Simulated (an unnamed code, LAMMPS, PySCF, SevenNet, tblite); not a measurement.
# Cubic BN, cohesive energy

Reference value: 6.76 eV/atom (measured, static lattice: zero-point vibration energy added; as tabulated in Mejia-Rodriguez and Trickey (2018), arXiv:1807.09216).

```json
[
 {"level (code)": "Tersoff BNC.tersoff (LAMMPS)", "value (eV/atom)": "7.78", "cell (Å³/atom)": "5.33", "error (eV/atom)": "+1.02"},
 {"level (code)": "GFN1-xTB (tblite)", "value (eV/atom)": "8.31", "cell (Å³/atom)": "5.89", "error (eV/atom)": "+1.55"},
 {"level (code)": "SevenNet-0", "value (eV/atom)": "7.02", "cell (Å³/atom)": "5.93", "error (eV/atom)": "+0.26"},
 {"level (code)": "LDA (unnamed code)", "value (eV/atom)": "8.05", "cell (Å³/atom)": "5.74", "error (eV/atom)": "+1.29"},
 {"level (code)": "PBE (PySCF)", "value (eV/atom)": "6.95 ± 0.04", "cell (Å³/atom)": "5.96", "error (eV/atom)": "+0.19"},
 {"level (code)": "PBE-D3(BJ) (unnamed code)", "value (eV/atom)": "7.15", "cell (Å³/atom)": "5.86", "error (eV/atom)": "+0.39"},
 {"level (code)": "PBE-D4 (unnamed code)", "value (eV/atom)": "7.18", "cell (Å³/atom)": "5.87", "error (eV/atom)": "+0.42"},
 {"level (code)": "r²SCAN-D4 (unnamed code)", "value (eV/atom)": "6.91", "cell (Å³/atom)": "5.85", "error (eV/atom)": "+0.15"},
 {"level (code)": "B3LYP (VWN-RPA form) (unnamed code)", "value (eV/atom)": "6.53", "cell (Å³/atom)": "5.91", "error (eV/atom)": "-0.23"},
 {"level (code)": "Hartree–Fock (PySCF)", "value (eV/atom)": "4.77 ± 0.08", "cell (Å³/atom)": "5.81", "error (eV/atom)": "-1.99"},
 {"level (code)": "MP2 (PySCF)", "value (eV/atom)": "7.25 ± 0.2", "cell (Å³/atom)": "5.81", "error (eV/atom)": "+0.49"},
 {"level (code)": "CCSD (PySCF)", "value (eV/atom)": "6.73 ± 0.2", "cell (Å³/atom)": "5.80", "error (eV/atom)": "-0.03"}
]
```

Leaving aside Tersoff BNC.tersoff (doubt noted below), GFN1-xTB (doubt noted below), SevenNet-0 (doubt noted below): Closest of the ranked levels by printed value: CCSD (-0.03 eV/atom), but its bar of ± 0.2 eV/atom leaves its order against r²SCAN-D4 and PBE open. Among them Hartree–Fock (-1.99 eV/atom) misses by most. Within 0.3 eV/atom: PBE, r²SCAN-D4, B3LYP (VWN-RPA form), CCSD.

Free atoms are spin-polarised, in the lowest state found; at levels without +SOC their spin–orbit coupling is left out.  A ± on a computed value is a rough bar: the spread of its extrapolation, a floor set from checks against published values, or a statistical error. Tersoff BNC.tersoff: the potential was made for hexagonal BN and BN–C nanostructures, so cubic BN, with its fourfold-bonded atoms, lies outside its intended use. GFN1-xTB: the free atoms are run in the same model without spin. GFN1-xTB: the method was fitted mainly to molecules. GFN1-xTB: the run uses a supercell at the zone centre in place of a k mesh. SevenNet-0: free atoms can lie outside what these potentials were trained on. Each level is taken at its own relaxed cell. Cutoffs and k meshes differ between the levels. The unnamed code's density-functional and Hartree–Fock values are scalar-relativistic unless marked +SOC, with PAW data made under PBE.

Empirical potentials (Tersoff BNC.tersoff) are fitted to chosen data: where that held the value shown, agreement is built in, and what lay outside the fit can be far off. Machine-learned potentials (SevenNet-0) are trained on DFT data: a solid inside that data is no test of them.

Differences are worked out from the printed values.

The unnamed code is a quantum-chemistry and plane-wave program.
